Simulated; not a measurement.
Results of r²SCAN (plane waves, PAW) for GeS (Pnma, No. 62).

Run with plane-wave cutoff 560 eV, 16×14×6 k mesh (along the axes of the cell as run), Fermi–Dirac smearing 0.05 eV, scalar-relativistic PAW data made under PBE.

Shape and atoms are relaxed at each volume.

The direct gap at Γ against volume; x = 100 ln(V/22.111 Å³). One gap is withheld.

```json
[
 {"V (Å³/atom)": "21.226", "x": "-4.08", "gap (eV)": "1.308"},
 {"V (Å³/atom)": "21.669", "x": "-2.02", "gap (eV)": "1.336"},
 {"V (Å³/atom)": "22.111", "x": "0.00", "gap (eV)": "1.357"},
 {"V (Å³/atom)": "22.553", "x": "1.98", "gap (eV)": "1.381"},
 {"V (Å³/atom)": "22.995", "x": "3.92", "gap (eV)": "?"}
]
```

Fit a straight line to the rows shown, give the volume deformation potential and predict the withheld gap.

Means of the 4 rows: x̄ = -1.030, ȳ = 1.3455 eV. Σ(x − x̄)(y − ȳ) = 0.2425 and Σ(x − x̄)² = 20.404, so the slope is 0.0119 eV per unit of x, and dE_g/d ln V = 1.2 eV. At x = 3.92: 1.3455 + (0.0119) × (3.92 − (-1.030)) = 1.404 eV. The run gives 1.400 eV, 0.004 eV below the line.

Measured, for comparison: band gap 1.65 eV (room temperature, no zero-point or thermal correction, our sources range from 1.58 to 1.65; as tabulated in Setten et al. (2017), arXiv:1709.07349).

Spin–orbit coupling is not included.

Note: the volume lies 9 % above that of the published cell; the bulk modulus comes from volumes at which shape and atoms were relaxed; the cell has widely spaced layers and the level no dispersion term, so their spacing and the moduli can rest on weak binding.
